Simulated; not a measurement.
## Si₂Mo: computed property card

Si₂Mo:
Space group I4/mmm (No. 139); a = b = 3.174 Å, c = 7.778 Å, α = β = γ = 90.00°

| atom | site | symmetry | x | y | z |
|---|---|---|---|---|---|
| Si | 4e | 4mm | 0.0000 | 0.0000 | 0.3352 |
| Mo | 2a | 4/mmm | 0.0000 | 0.0000 | 0.0000 |
(The calculation used a cell of 3 atoms; values per cell refer to that cell.)

Space group I4/mmm (No. 139), MoSi2 or CaC2 type; conventional cell a = b = 3.174 Å, c = 7.778 Å, α = β = γ = 90.00°.

Method: DFT-LDA with PAW potentials. Geometry: relaxed at this level of theory. Other levels are named where they apply.

Cell and energy:

```yaml
volume_per_atom: 13.06 Å³
density: 6.45 g/cm³
Formation energy from the elements (no fitted shifts): -0.59 eV/atom
```

Electronic structure:

```yaml
electronic_character: metallic (no gap)
Density of states at the Fermi level: 0.08 states/eV per atom (mean over ±0.08 eV)
```

Mechanics:

```yaml
Bulk modulus (Birch–Murnaghan fit): 225 GPa
Pressure derivative B′: 4.4
```

Phonons:

```yaml
highest_zone_centre_frequency: 439 cm⁻¹
zone_centre_stability: no imaginary mode at Γ
```

Measured values beside these (the calculation is for a static lattice, so differences also hold thermal and zero-point effects unless the basis says static lattice):

| quantity | measured | LDA | basis and source |
|---|---|---|---|
| a (Å) | 3.205 | 3.174 | temperature not stated; as given in Orest Pavlosiuk, Przemysław Wojciech Swatek, Jian-Ping Wang et al., Physical review. B. (2022), arXiv:2202.05362 |
| c (Å) | 7.845 | 7.778 | temperature not stated; as given in Orest Pavlosiuk, Przemysław Wojciech Swatek, Jian-Ping Wang et al., Physical review. B. (2022), arXiv:2202.05362 |
| ΔH_f (eV/atom) | -0.50 | -0.59 | room temperature; 298 K; as given in Amanda Wang, Ryan Kingsbury, Matthew McDermott et al., Scientific Reports (2021), doi:10.1038/s41598-021-94550-5 |

The cell was relaxed with LDA under the symmetry of its start. The run is not spin-polarised. As this level gives no gap, phonon frequencies hold no LO–TO term and depend on the k-mesh and smearing (Fermi–Dirac, 0.1 eV here). The references are the lowest solids computed at this level, not always the standard phases. Spin–orbit coupling is left out wherever it is not named.

Potentials: the earlier of the program's two PAW sets. The files were generated under PBE; for other functionals the program regenerates the frozen cores, and for LDA and PBEsol the local potential too.
